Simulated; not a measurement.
# Phonon frequencies of one carbide, zinc-blende SiC (3C-SiC), at X and L

Method: Hartree–Fock (plane waves, PAW). References are measured values at room or unstated temperature, uncorrected unless marked, so that the deviations hold thermal and zero-point effects besides the level's error.

Values in cm⁻¹.

```json
[
 {"solid": "3C-SiC (L TO)", "reference": "766", "Hartree–Fock": "818", "deviation (%)": "+6.8"},
 {"solid": "3C-SiC (L LA)", "reference": "610", "Hartree–Fock": "658", "deviation (%)": "+7.9"},
 {"solid": "3C-SiC (X LO)", "reference": "829", "Hartree–Fock": "906", "deviation (%)": "+9.3"},
 {"solid": "3C-SiC (L LO)", "reference": "838", "Hartree–Fock": "921", "deviation (%)": "+9.9"},
 {"solid": "3C-SiC (L TA)", "reference": "266", "Hartree–Fock": "304", "deviation (%)": "+14.3"},
 {"solid": "3C-SiC (X TO)", "reference": "761", "Hartree–Fock": "808", "deviation (%)": "+6.2"},
 {"solid": "3C-SiC (X TA)", "reference": "373", "Hartree–Fock": "?", "deviation (%)": "?"},
 {"solid": "3C-SiC (X LA)", "reference": "640", "Hartree–Fock": "691", "deviation (%)": "+8.0"}
]
```

Estimate the withheld Hartree–Fock value.

The deviations of the other rows run from +6.2 % to +14.3 %, with a median of +8.0 %; carried to the reference 373 it gives 403 cm⁻¹. The run gives 423 cm⁻¹ (+13.4 %), +5.0 % from the estimate; the row was drawn at random, and such an estimate is rough. Over these 8 values the mean deviation is +9.5 %, the mean absolute deviation 9.5 % (median 8.6 %), and the worst case 3C-SiC (L TA) at +14.3 %; the value is above the reference in 8 of 8 cases.

Differences are worked out from the printed values.

Each level is taken at its own relaxed cell. The program's density-functional and Hartree–Fock values are scalar-relativistic unless marked +SOC, with PAW data made under PBE.

Not in this set, of the carbides with a reference value in our tables and a result at some level: 7 for no value at Hartree–Fock (not run, a failed fit, an unstable or unbound cell, or a value held back for tests). These can be a level's best or worst cases. Solids without a released value at any level aren't counted. Layered and molecular crystals are counted apart.

References as tabulated in Wang et al. (1996), arXiv:mtrl-th/9510002.
